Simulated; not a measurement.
Spinel ZnGa2O4, treated with r²SCAN+rVV10 (plane waves, PAW).

Numerical settings: plane-wave cutoff 560 eV, 8×8×8 k mesh, Fermi–Dirac smearing 0.01 eV, scalar-relativistic PAW data made under PBE.

Energies at three volumes about the minimum:

| V (Å³/atom) | E − E_lowest (meV/atom) |
|---|---|
| 10.031 | 2.68 |
| 10.236 | 0.00 |
| 10.440 | 2.49 |

Task: Fit a parabola by hand: where is the minimum, what lattice constant follows, and what is the bulk modulus?

Result: Slopes: (0.00 − 2.68)/(10.236 − 10.031) = -13.073 and (2.49 − 0.00)/(10.440 − 10.236) = 12.206 meV/Å³. Curvature E″ = 2 × (12.206 − (-13.073))/(10.440 − 10.031) = 123.614 meV/Å⁶. From the middle of the first interval, the slope vanishes at V0 = 10.1335 − (-13.073)/123.614 = 10.239 Å³/atom. B = V0 E″ = 10.239 × 123.614 meV/Å³ × 0.1602 GPa per meV/Å³ = 203 GPa. With 56 atoms in the cube, a = (56 × 10.239)^(1/3) = 8.308 Å. The full Birch–Murnaghan fit to all volumes gives V0 = 10.236 Å³/atom and B0 = 202 GPa.

Shape and atoms are relaxed at each volume.

Measured, for comparison: lattice constant a 8.336 Å (temperature not stated, not corrected to a static lattice; as tabulated in Errandonea et al. (2009), arXiv:1005.0264).

Note: the bulk modulus comes from volumes at which shape and atoms were relaxed.
